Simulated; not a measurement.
# NHS (singlet): trial inputs and their diagnosis at distance N1–S2 = 1.897 Å

2 inputs are run for NHS (singlet) as typed; the log has to tell whether the result can be used and what must change.

Computed with an electronic-structure code, Gaussian basis. Level: the settings change from run to run.

23 further runs of the same task are left out: 2 for a known fault of the program, 1 for a mislabelled method, 17 that didn't finish, 3 set aside as unsound or not needed.

### Step 1. The geometry

The geometry derives from a PBE0/def2-TZVP stationary point (not a proven minimum). One bond is set to the value named and the two fragments are kept rigid.

3 atoms, charge 0, spin multiplicity 1.

Atoms are counted from 1 here; the program's logs count them from 0.

Bond lengths: N1–S2 1.897 Å, N1–H3 1.028 Å. Angles: S2–N1–H3 109.6°.

### Step 2. Input 1

The input, in.yaml:

```yaml
crystal:
  periodic: [false, false, false]
  atoms:
    - {symbol: N, position_ang: [0.000000, -0.151280, 1.275841]}
    - {symbol: S, position_ang: [0.000000, 0.041653, -0.611322]}
    - {symbol: H, position_ang: [0.000000, 0.777169, 1.718081]}
basis:
  gaussian: {orbitals: 6-31G}
magnetization: {spin_polarized: false}
correlation: {method: mp2, frozen_orbitals: {"N": 0}}
output: {forces: true}
```

Command:

```bash
dft run in.yaml --threads 1 --pin off --events-out ev --progress --plain --max-ram 2393MiB
```

The log of the run:

```text
Functional definition: HF
  name "HF"
  cite "Fock, Z. Phys. 61, 126 (1930) doi:10.1007/BF01340294"
  parent pbe
  exchange = exact_x
  correlation = 0
Error: "frozen_orbitals" has no count for S
```

Wall time 0.03 s (1 thread of Arm Neoverse V2, shared host).

**Diagnosis.** The run was refused. The frozen-orbital counts are incomplete or too large. Fix: leave frozen_orbitals out, or give each element a count that its core has.

### Step 3. Input 2

The input, in.yaml:

```yaml
crystal:
  periodic: [false, false, false]
  atoms:
    - {symbol: N, position_ang: [0.000000, -0.151280, 1.275841]}
    - {symbol: S, position_ang: [0.000000, 0.041653, -0.611322]}
    - {symbol: H, position_ang: [0.000000, 0.777169, 1.718081]}
basis:
  gaussian: {orbitals: cc-pVTZ}
correlation: {active_space: {window: {electrons: 2, orbitals: 2}, states: [{multiplicity: 1, irrep: 12, weights: [1]}]}}
```

Same command.

The log of the run:

```text
Functional definition: HF
  name "HF"
  cite "Fock, Z. Phys. 61, 126 (1930) doi:10.1007/BF01340294"
  parent pbe
  exchange = exact_x
  correlation = 0
the irreps are read with x along [0.000, 1.000, 0.000], y along [0.000, 0.000, 1.000] and z along [1.000, 0.000, 0.000] of the geometry given
950 factors; integrals over basis functions are off by at most 1.4e-7 eV
mean field evaluation 1: about -12310.7302 eV, gradient 1.6e1 eV
mean field evaluation 2: about -12310.7342 eV, gradient 1.6e1 eV
mean field evaluation 4: about -12311.5000 eV, gradient 3.7e0 eV
mean field evaluation 8: about -12311.6153 eV, gradient 2.4e-1 eV
mean field evaluation 16: about -12287.3450 eV, gradient 4.3e1 eV
mean field evaluation 32: about -12309.4774 eV, gradient 1.2e-5 eV
mean field evaluation 64: about -12311.6169 eV, gradient 3.0e-6 eV
mean field -12311.61687424 eV, -452.4435750145 hartree, gradient 3.0e-6 eV, S^2 0.000000; 4 other end points of the search recorded, 0 dependent functions left out
reference -12311.61687424 eV, -452.4435750145 hartree; 12, 12 occupied and 66, 66 virtual orbitals, 950 factors
Error: the irrep 12 is not accepted for these orbitals, which take A', A'', or 1 to 2
```

Wall time 1.4 s (1 thread of Arm Neoverse V2, shared host).

**Diagnosis.** The run stopped with an error. The symmetry label isn't in the molecule's group. Fix: name an irrep that the log lists.

### Step 4. Summary

| input | level | ended | cause | time |
| --- | --- | --- | --- | --- |
| 1 | MP2 on RHF/6-31G | refused | the frozen-orbital counts are incomplete or too large | 0.03 s |
| 2 | CASSCF(2,2)/cc-pVTZ | stopped by an error | the symmetry label isn't in the molecule's group | 1.4 s |

1 refused, 1 stopped by an error.
